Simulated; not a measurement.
Ge:
```
Ge
1.0
    0.00000     2.81075     2.81075
    2.81075     0.00000     2.81075
    2.81075     2.81075     0.00000
Ge
2
Direct
  0.00000   0.00000   0.00000
  0.25000   0.25000   0.25000
```

Relaxed with LDA. Special points in fractions of this cell's reciprocal vectors: Γ (0.000, 0.000, 0.000); X (0.500, 0.000, 0.500); U (0.625, 0.250, 0.625); K (0.375, 0.375, 0.750); L (0.500, 0.500, 0.500); W (0.500, 0.250, 0.750).

List the band energies nearest the Fermi level at these points for LDA (plane waves, PAW).

In eV from the Fermi level; about four levels below and three above (degenerate sets whole), none deeper than 8.9 eV; points with the same levels are listed once.

```tsv
k	below	above
Γ	-0.03 -0.02 -0.02 -0.02	2.52 2.52 2.52
X	-3.16 -3.16	0.62 0.62 9.54 9.54
U	-8.43 -4.47 -2.71	1.04 4.03 7.19
L	-7.75 -1.45 -1.45	0.09 3.71 3.71
W	-4.03 -4.03	4.30 4.30 4.64 4.64
```

Space group Fd-3m (diamond). The LDA relaxation started from another structure, a monoclinic (C2/m) one, and ended in diamond; the volume moved by -26 % on the way. The measured gap is 0.79 eV (static lattice; measured zero-point renormalisation of 52 meV added back; as given in Anna Miglio, Véronique Brousseau-Couture, Emile Godbout et al., npj Computational Materials (2020), arXiv:2011.12765), which this level misses. The Fermi level of a semimetal is unsure by some 0.05 eV on such meshes. Spin–orbit coupling is left out wherever it is not named.

Potentials: the earlier of the program's two PAW sets. The files were generated under PBE; for other functionals the program regenerates the frozen cores, and for LDA and PBEsol the local potential too.
